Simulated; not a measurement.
**Band gap of wurtzite BeO: levels of theory against measurement**

Reference value: 11.29 eV (measured, zero-point renormalisation of 699 meV (computed, non-adiabatic AHC, without the lattice-expansion part) added back here; inputs from Miglio et al. (2020), arXiv:2011.12765).

### Question
What do LDA, PBE, PBE-D4, r²SCAN-D4, HSE06, Hartree–Fock, G0W0@HSE06 give, and how far is each from the reference?

### Answer

| level (code) | value (eV) | cell (Å³/atom) | error (eV) |
|---|---|---|---|
| LDA | 7.54 (direct) | 6.90 | -3.75 |
| PBE | 7.61 (direct) | 6.90 | -3.68 |
| PBE-D4 | 7.65 | 6.88 | -3.64 |
| r²SCAN-D4 | 8.64 | 6.79 | -2.65 |
| HSE06 | 9.48 (direct) | 6.90 | -1.81 |
| Hartree–Fock | 18.95 (direct) | 6.90 | +7.66 |
| G0W0@HSE06 | 11.47 (direct) | 6.90 | +0.18 |

Of the ranked levels G0W0@HSE06 (+0.18 eV) comes nearest. Among them Hartree–Fock (+7.66 eV) misses by most. Of the ranked levels only G0W0@HSE06 lands within 1 eV.

Semilocal Kohn–Sham gaps run low as a rule, and all computed gaps are for a static lattice, while measured ones hold electron–phonon shifts unless said otherwise.  PBE-D4, r²SCAN-D4: the gap is read on the k mesh or supercell of the run alone and can be too large. PBE-D4, r²SCAN-D4: a distance lies near a switch of the dispersion term, which can move the cell. G0W0@HSE06: GW on a hybrid start was not checked against another program. Values are at the measured cell; PBE-D4 at the level's own relaxed cell; r²SCAN-D4 at the level's own equilibrium cell. Cutoffs and k meshes differ between the levels. The program's density-functional and Hartree–Fock values are scalar-relativistic unless marked +SOC, with PAW data made under PBE.

Differences are worked out from the printed values.

The program is a code for electronic structure.
